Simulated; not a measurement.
**AlBPH (triplet): relaxing a cheap start**

Where does this start of AlBPH (triplet) end when it is relaxed?

The runs use an electronic-structure code, Gaussian basis; UKS PBE0/def2-TZVP.

## 1. Starting geometry

4 atoms, charge 0, spin multiplicity 3.

Atoms are counted from 1 here; the program's logs count them from 0.

Bond lengths: B1–Al2 1.999 Å, B1–H4 1.170 Å, Al2–P3 2.207 Å. Angles: Al2–B1–H4 147.9°, B1–Al2–P3 179.6°.

The start was built by rule and, where that kept it together, relaxed with GFN2-xTB. Sticks and bond lists go by distance. 

## 2. The run

Input file in.yaml:

```yaml
crystal:
  periodic: [false, false, false]
  atoms:
    - {symbol: B, position_ang: [-1.309311, -0.103743, -0.001124]}
    - {symbol: Al, position_ang: [0.688335, -0.188552, -0.001260]}
    - {symbol: P, position_ang: [2.894077, -0.266677, -0.001287]}
    - {symbol: H, position_ang: [-2.273100, 0.558973, 0.003671]}
basis:
  gaussian: {orbitals: def2-TZVP}
magnetization: {spin_polarized: true, initial_magnetization: 2}
hamiltonian: {xc: pbe0}
relax: {f_tol: 0.004, max_steps: 80}
```

Launch:

```
> dft run in.yaml --threads 1 --pin off --events-out ev --progress --plain --max-ram 2176MiB
```

Standard output:

```text
Functional definition: PBE0
  name "PBE0"
  cite "Adamo & Barone, J. Chem. Phys. 110, 6158 (1999) doi:10.1063/1.478522"
  cite "Perdew, Burke & Ernzerhof, Phys. Rev. Lett. 77, 3865 (1996) doi:10.1103/PhysRevLett.77.3865"
  parent pbe
  parameter a = 0.25
  parameter kappa = 0.804
  parameter beta = 0.06672455060314922
  exchange = (1 - a)*pbe_x(kappa = kappa, mu = beta*pi^2/3) + a*exact_x
  correlation = pbe_c(beta = beta)
774 factors; their error is unknown
mean field evaluation 1: about -16564.9912 eV, gradient 1.3e1 eV
mean field evaluation 2: about -16564.2372 eV, gradient 1.6e1 eV
mean field evaluation 4: about -16566.3538 eV, gradient 1.1e0 eV
mean field evaluation 8: about -16566.3690 eV, gradient 3.8e-2 eV
mean field evaluation 16: about -16566.3882 eV, gradient 4.0e-3 eV
mean field evaluation 32: about -16566.6003 eV, gradient 8.5e-6 eV
mean field evaluation 64: about -16566.5440 eV, gradient 2.0e0 eV
mean field -16566.60028791 eV, -608.8113313357 hartree, gradient 6.9e-6 eV, S^2 2.171087; 6 other end points of the search recorded, 0 dependent functions left out
the calculation of the forces begins
reference -16566.60031568 eV, -608.8113323561 hartree; 18, 16 occupied and 93, 95 virtual orbitals, 774 factors
relax step   1: F+E_penalty+E_count = -16566.60028791 eV  Δ(F+E_penalty+E_count) = +0.000e0 eV  max|allowed force component| = 6.849e-1 eV/Å  Δτ_max = 0.0000 Å  (250 SCF iters, accepted)
these checks for a lower state are left out or cut short: starts, cluster_reference, orbital_swaps, neighbouring_geometries, increment
774 factors; their error is unknown
mean field -16566.63017506 eV, -608.8124296681 hartree, gradient 6.9e-6 eV, S^2 2.119936; 0 other end points of the search recorded, 0 dependent functions left out
the calculation of the forces begins
reference -16566.63020263 eV, -608.8124306812 hartree; 18, 16 occupied and 93, 95 virtual orbitals, 774 factors
relax step   2: F+E_penalty+E_count = -16566.63017506 eV  Δ(F+E_penalty+E_count) = -2.989e-2 eV  max|allowed force component| = 2.554e-1 eV/Å  Δτ_max = 0.0579 Å  (65 SCF iters, accepted)
these checks for a lower state are left out or cut short: starts, cluster_reference, orbital_swaps, neighbouring_geometries, increment
774 factors; their error is unknown
mean field evaluation 96: about -16566.6458 eV, gradient 1.7e-5 eV
mean field -16566.64578483 eV, -608.8130033168 hartree, gradient 6.2e-8 eV, S^2 2.092092; 0 other end points of the search recorded, 0 dependent functions left out
the calculation of the forces begins
reference -16566.64581249 eV, -608.8130043331 hartree; 18, 16 occupied and 93, 95 virtual orbitals, 774 factors
relax step   3: F+E_penalty+E_count = -16566.64578483 eV  Δ(F+E_penalty+E_count) = -1.561e-2 eV  max|allowed force component| = 4.765e-1 eV/Å  Δτ_max = 0.1184 Å  (116 SCF iters, accepted)
these checks for a lower state are left out or cut short: starts, cluster_reference, orbital_swaps, neighbouring_geometries, increment
774 factors; their error is unknown
mean field -16566.65960236 eV, -608.8135111016 hartree, gradient 1.5e-10 eV, S^2 2.127969; 0 other end points of the search recorded, 0 dependent functions left out
the calculation of the forces begins
reference -16566.65963026 eV, -608.8135121267 hartree; 18, 16 occupied and 93, 95 virtual orbitals, 774 factors
relax step   4: F+E_penalty+E_count = -16566.65960236 eV  Δ(F+E_penalty+E_count) = -1.382e-2 eV  max|allowed force component| = 1.378e-1 eV/Å  Δτ_max = 0.1358 Å  (161 SCF iters, accepted)
these checks for a lower state are left out or cut short: starts, cluster_reference, orbital_swaps, neighbouring_geometries, increment
774 factors; their error is unknown
mean field evaluation 128: about -16566.6377 eV, gradient 8.1e-1 eV
mean field -16566.66091934 eV, -608.8135594997 hartree, gradient 1.9e-10 eV, S^2 2.125241; 0 other end points of the search recorded, 0 dependent functions left out
the calculation of the forces begins
reference -16566.66094728 eV, -608.8135605265 hartree; 18, 16 occupied and 93, 95 virtual orbitals, 774 factors
relax step   5: F+E_penalty+E_count = -16566.66091934 eV  Δ(F+E_penalty+E_count) = -1.317e-3 eV  max|allowed force component| = 7.267e-2 eV/Å  Δτ_max = 0.0189 Å  (178 SCF iters, accepted)
these checks for a lower state are left out or cut short: starts, cluster_reference, orbital_swaps, neighbouring_geometries, increment
774 factors; their error is unknown
mean field evaluation 160: about -16566.6611 eV, gradient 2.2e-6 eV
mean field evaluation 192: about -16566.6611 eV, gradient 4.2e-7 eV
mean field -16566.66106797 eV, -608.8135649618 hartree, gradient 4.1e-8 eV, S^2 2.137534; 0 other end points of the search recorded, 0 dependent functions left out
the calculation of the forces begins
reference -16566.66109545 eV, -608.8135659715 hartree; 18, 16 occupied and 93, 95 virtual orbitals, 774 factors
WARN: the results are in doubt because the forces break the atoms' symmetry
relax step   6: F+E_penalty+E_count = -16566.66106797 eV  Δ(F+E_penalty+E_count) = -1.486e-4 eV  max|allowed force component| = 1.452e-2 eV/Å  Δτ_max = 0.0044 Å  (483 SCF iters, accepted)
these checks for a lower state are left out or cut short: starts, cluster_reference, orbital_swaps, neighbouring_geometries, increment
774 factors; their error is unknown
mean field evaluation 224: about -16566.6611 eV, gradient 1.6e-2 eV
mean field evaluation 256: about -16566.6611 eV, gradient 2.2e-4 eV
mean field -16566.66107130 eV, -608.8135650840 hartree, gradient 2.6e-10 eV, S^2 2.136295; 0 other end points of the search recorded, 0 dependent functions left out
the calculation of the forces begins
reference -16566.66109885 eV, -608.8135660965 hartree; 18, 16 occupied and 93, 95 virtual orbitals, 774 factors
relax step   7: F+E_penalty+E_count = -16566.66107130 eV  Δ(F+E_penalty+E_count) = -3.325e-6 eV  max|allowed force component| = 1.394e-3 eV/Å  Δτ_max = 0.0020 Å  (459 SCF iters, accepted)
774 factors; their error is unknown
mean field evaluation 288: about -16566.6611 eV, gradient 8.3e-5 eV
mean field evaluation 320: about -16566.6611 eV, gradient 8.2e-5 eV
mean field evaluation 352: about -16566.6611 eV, gradient 1.5e-3 eV
mean field evaluation 384: about -16566.6611 eV, gradient 1.5e-5 eV
mean field evaluation 416: about -16566.6611 eV, gradient 2.8e-6 eV
mean field evaluation 448: about -16566.5643 eV, gradient 6.7e-1 eV
mean field -16566.66107130 eV, -608.8135650840 hartree, gradient 2.7e-10 eV, S^2 2.136295; 7 other end points of the search recorded, 0 dependent functions left out
the calculation of the forces begins
reference -16566.66109885 eV, -608.8135660965 hartree; 18, 16 occupied and 93, 95 virtual orbitals, 774 factors
Total energy: -16566.66109885 eV, -608.8135660965 hartree
Atom 0 at    -1.236874     0.166603    -0.000208 Å, force    -0.000010     0.000427     0.001394 eV/Å
Atom 1 at     0.743917    -0.099606    -0.001123 Å, force    -0.000053    -0.000648     0.000020 eV/Å
Atom 2 at     2.903304    -0.389232    -0.001633 Å, force     0.000015     0.000293    -0.000320 eV/Å
Atom 3 at    -2.410345     0.322235     0.002964 Å, force     0.000048    -0.000072    -0.001095 eV/Å
Dipole moment:    -0.513457     0.068604     0.000175 e Å
```

It took 4.9 min on 1 thread of Intel Xeon 6975P-C, shared host; peak memory 0.31 GiB.

Energy and force along the way:

```tsv
step	energy from step 1 (eV)	largest force component (eV/Å)
1	0.0000	0.6849
2	-0.0299	0.2554
3	-0.0455	0.4765
4	-0.0593	0.1378
5	-0.0606	0.0727
6	-0.0608	0.0145
7	-0.0608	0.0014
```

Bonds that changed most:

```tsv
bond	before (Å)	after (Å)	change (Å)
Al2–P3	2.207	2.179	-0.028
B1–H4	1.170	1.184	+0.014
B1–Al2	1.999	1.999	-0.001
```

Mulliken charges at the end point, from the report:

```tsv
atom	value (e)
B1	-0.07
Al2	0.15
P3	-0.19
H4	0.11
```

At the end: Bond lengths: B1–Al2 1.999 Å, B1–H4 1.184 Å, Al2–P3 2.179 Å. Angles: Al2–B1–H4 179.8°, B1–Al2–P3 180.0°.

## 3. Results

| quantity | value |
| --- | --- |
| steps | 7 |
| energy gained | 0.061 eV |
| shift from the start (rms) | 0.210 Å |
| total energy | -16566.6611 eV |
| dipole moment | 2.49 D |
| ⟨S²⟩ | 2.136 |

In words: The bonds of the start are those of the end. Al2–P3 went from 2.207 to 2.179 Å. The determinant is spin-contaminated (excess 0.14). No vibrations were run, so this is a stationary point, not a proven minimum, and this spin need not be the ground state's.
